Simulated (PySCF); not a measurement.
**[SiH3]− (SMILES [SiH3-]): wB97X-V/6-31G**

Aim: the vertical ionisation energy of [SiH3]− at wB97X-V/6-31G, from 2 runs. Input form: a Python script.

The results are computed with PySCF 2.14.0.

6 further runs of the same task are left out: 6 set aside as unsound or not needed.

## 1. The system as given

[SiH3]−: 4 atoms, total charge -1, spin state singlet. As SMILES, `[SiH3-]`. Geometry: relaxed at PBE0-D4/def2-TZVPD.

Bond lengths: Si1–H2 1.546 Å, Si1–H3 1.546 Å, Si1–H4 1.546 Å. Angles: H2–Si1–H3 94.1°, H2–Si1–H4 94.1°, H3–Si1–H4 94.1°.

## 2. The energy at wB97X-V/6-31G

File job.py:

```python
# [SiH3-]
from pyscf import gto, dft

molecule = gto.M(
    atom='Si 0.539700 -0.050700 -0.300900; H 0.426600 0.622300 1.085900; H -0.298500 -1.283700 0.106800; H -0.667800 0.712200 -0.891800',
    charge=-1,
    basis='6-31g',
    verbose=4,
    max_memory=1860,
)

mf = dft.RKS(molecule)
mf.xc = 'wb97x-v'
mf.conv_tol = 1e-10
mf.grids.level = 5
mf.nlcgrids.level = 1
mf.kernel()
if not mf.converged:
    mf = mf.newton().run(mf.mo_coeff, mf.mo_occ)

e_final = mf.e_tot
print(f'total energy: {e_final:.8f} hartree')
```

Command:

```bash
OMP_NUM_THREADS=1 python job.py
```

The log of the run:

```text
PySCF version 2.14.0

[INPUT] num. atoms = 4
[INPUT] num. electrons = 18
[INPUT] charge = -1
[INPUT] spin (= nelec alpha-beta = 2S) = 0
[INPUT] symmetry False subgroup None
[INPUT] Mole.unit = angstrom
[INPUT] Symbol           X                Y                Z      unit          X                Y                Z       unit  Magmom
[INPUT]  1 Si     0.539700000000  -0.050700000000  -0.300900000000 AA    1.019885189428  -0.095809114515  -0.568618590882 Bohr   0.0
[INPUT]  2 H      0.426600000000   0.622300000000   1.085900000000 AA    0.806157164739   1.175976567317   2.052053598665 Bohr   0.0
[INPUT]  3 H     -0.298500000000  -1.283700000000   0.106800000000 AA   -0.564083248183  -2.425841426104   0.201822750104 Bohr   0.0
[INPUT]  4 H     -0.667800000000   0.712200000000  -0.891800000000 AA   -1.261959105985   1.345862945915  -1.685257757887 Bohr   0.0

nuclear repulsion = 15.0809836888403
number of shells = 13
number of NR pGTOs = 58
number of NR cGTOs = 19
basis = 6-31g
ecp = {}

******** <class 'pyscf.dft.rks.RKS'> ********
method = RKS
initial guess = minao
damping factor = 0
level_shift factor = 0
DIIS = <class 'pyscf.scf.diis.CDIIS'>
diis_start_cycle = 1
diis_space = 8
diis_damp = 0
SCF conv_tol = 1e-10
SCF conv_tol_grad = None
SCF max_cycles = 50
direct_scf = True
direct_scf_tol = 1e-13
XC library pyscf.dft.libxc version 7.0.0
    S. Lehtola, C. Steigemann, M. J.T. Oliveira, and M. A.L. Marques.,  SoftwareX 7, 1–5 (2018)
XC functionals = wb97x-v
    N. Mardirossian and M. Head-Gordon.,  Phys. Chem. Chem. Phys. 16, 9904-9924 (2014)
radial grids:
    Treutler-Ahlrichs [JCP 102, 346 (1995); DOI:10.1063/1.469408] (M4) radial grids

becke partition: Becke, JCP 88, 2547 (1988); DOI:10.1063/1.454033
pruning grids: <function nwchem_prune>
grids dens level: 5
symmetrized grids: False
atomic radii adjust function: <function treutler_atomic_radii_adjust>
** Following is NLC and NLC Grids **
NLC functional = wb97x-v
radial grids:
    Treutler-Ahlrichs [JCP 102, 346 (1995); DOI:10.1063/1.469408] (M4) radial grids

becke partition: Becke, JCP 88, 2547 (1988); DOI:10.1063/1.454033
pruning grids: <function nwchem_prune>
grids dens level: 1
symmetrized grids: False
atomic radii adjust function: <function treutler_atomic_radii_adjust>
small_rho_cutoff = 0
Set gradient conv threshold to 1e-05
Initial guess from minao.
tot grids = 114176
tot grids = 13832
init E= -290.796434649766
  HOMO = -0.204778311868054  LUMO = 0.0855799149457676  gap/eV = 7.90105
cycle= 1 E= -291.155807630329  delta_E= -0.359  |g|= 0.151  |ddm|= 1.43
  HOMO = -0.0205364062236371  LUMO = 0.359692667177898  gap/eV = 10.34656
cycle= 2 E= -291.168718397507  delta_E= -0.0129  |g|= 0.0478  |ddm|= 0.468
  HOMO = -0.0537409748748352  LUMO = 0.341239904540181  gap/eV = 10.74798
cycle= 3 E= -291.169672675931  delta_E= -0.000954  |g|= 0.00774  |ddm|= 0.0862
  HOMO = -0.0537743614579758  LUMO = 0.340679088339514  gap/eV = 10.73363
cycle= 4 E= -291.169743846779  delta_E= -7.12e-05  |g|= 0.00224  |ddm|= 0.0367
  HOMO = -0.0536164489874533  LUMO = 0.340762637233422  gap/eV = 10.73160
cycle= 5 E= -291.169751341799  delta_E= -7.5e-06  |g|= 0.000211  |ddm|= 0.0149
  HOMO = -0.0536236202561129  LUMO = 0.340744410195902  gap/eV = 10.73130
cycle= 6 E= -291.169751402048  delta_E= -6.02e-08  |g|= 2.87e-05  |ddm|= 0.00131
  HOMO = -0.0536241534744162  LUMO = 0.340745615690003  gap/eV = 10.73135
cycle= 7 E= -291.169751403057  delta_E= -1.01e-09  |g|= 3.21e-06  |ddm|= 0.000195
  HOMO = -0.0536240513722035  LUMO = 0.340745909590439  gap/eV = 10.73135
cycle= 8 E= -291.169751403068  delta_E= -1.09e-11  |g|= 2.99e-07  |ddm|= 2.25e-05
  HOMO = -0.0536240035202837  LUMO = 0.340745967150823  gap/eV = 10.73135
Extra cycle  E= -291.169751403068  delta_E= -5.12e-13  |g|= 8.55e-08  |ddm|= 1.64e-06
converged SCF energy = -291.169751403068
total energy: -291.16975140 hartree
```

It took 9.3 s on 1 thread of Arm Neoverse V1, shared host; peak memory 0.18 GiB.

## 3. Doublet neutral SiH3, same level

File job.py:

```python
from pyscf import gto, dft

mol = gto.Mole()
mol.atom = '''
Si     1.019885    -0.095809    -0.568619
H      0.806157     1.175977     2.052054
H     -0.564083    -2.425841     0.201823
H     -1.261959     1.345863    -1.685258
'''
mol.spin = 1
mol.verbose = 4
mol.unit = 'bohr'
mol.basis = '6-31g'
mol.max_memory = 1860
mol.charge = 0
mol.build()

mf = dft.UKS(mol, xc='wb97x-v')
mf.nlcgrids.level = 1
mf.conv_tol = 1e-10
mf.grids.level = 5
mf.kernel()
if not mf.converged:
    mf = mf.newton().run(mf.mo_coeff, mf.mo_occ)

e_final = mf.e_tot
print(f'total energy: {e_final:.8f} hartree')
```

Command:

```bash
OMP_NUM_THREADS=1 python job.py
```

The log of the run:

```text
PySCF version 2.14.0

[INPUT] num. atoms = 4
[INPUT] num. electrons = 17
[INPUT] charge = 0
[INPUT] spin (= nelec alpha-beta = 2S) = 1
[INPUT] symmetry False subgroup None
[INPUT] Mole.unit = bohr
[INPUT] Symbol           X                Y                Z      unit          X                Y                Z       unit  Magmom
[INPUT]  1 Si     0.539699899759  -0.050699939401  -0.300900216496 AA    1.019885000000  -0.095809000000  -0.568619000000 Bohr   0.0
[INPUT]  2 H      0.426599912824   0.622300228966   1.085900212377 AA    0.806157000000   1.175977000000   2.052054000000 Bohr   0.0
[INPUT]  3 H     -0.298499868667  -1.283699774515   0.106800132240 AA   -0.564083000000  -2.425841000000   0.201823000000 Bohr   0.0
[INPUT]  4 H     -0.667799943915   0.712200028620  -0.891800128121 AA   -1.261959000000   1.345863000000  -1.685258000000 Bohr   0.0

nuclear repulsion = 15.0809833008908
number of shells = 13
number of NR pGTOs = 58
number of NR cGTOs = 19
basis = 6-31g
ecp = {}

[... 45 lines left out ...]
WARN: HOMO -0.204778313670316 >= LUMO -0.204778313670317
[... 38 lines left out ...]
converged SCF energy = -291.108194547706  <S^2> = 0.75048326  2S+1 = 2.0004832
total energy: -291.10819455 hartree
```

It took 11 s on 1 thread of Arm Neoverse V1, shared host; peak memory 0.19 GiB.

## 4. What came out

At wB97X-V/6-31G:

| quantity | value |
| --- | --- |
| singlet [SiH3]−: total energy | -291.16975 Eh |
| singlet [SiH3]−: HOMO energy | -1.46 eV |
| singlet [SiH3]−: LUMO energy | 9.27 eV |
| singlet [SiH3]−: HOMO–LUMO gap (to an unbound level, set by the basis) | 10.73 eV |
| doublet neutral SiH3: total energy | -291.10819 Eh |
| doublet neutral SiH3: dipole moment | 0.96 D |
| doublet neutral SiH3: HOMO energy (highest over α and β) | -9.82 eV |
| doublet neutral SiH3: LUMO energy (lowest over α and β) | -1.96 eV |
| doublet neutral SiH3: ⟨S²⟩ | 0.750 |
| vertical detachment energy (to the doublet neutral) | 1.675 eV |

**Reading.** The vertical ionisation energy comes to 1.68 eV (39 kcal/mol). −ε(HOMO) before ionisation, 1.46 eV, is 0.22 eV below this ionisation energy. Mulliken charges (doublet neutral SiH3) run from -0.09 on H2 to +0.27 on Si1.
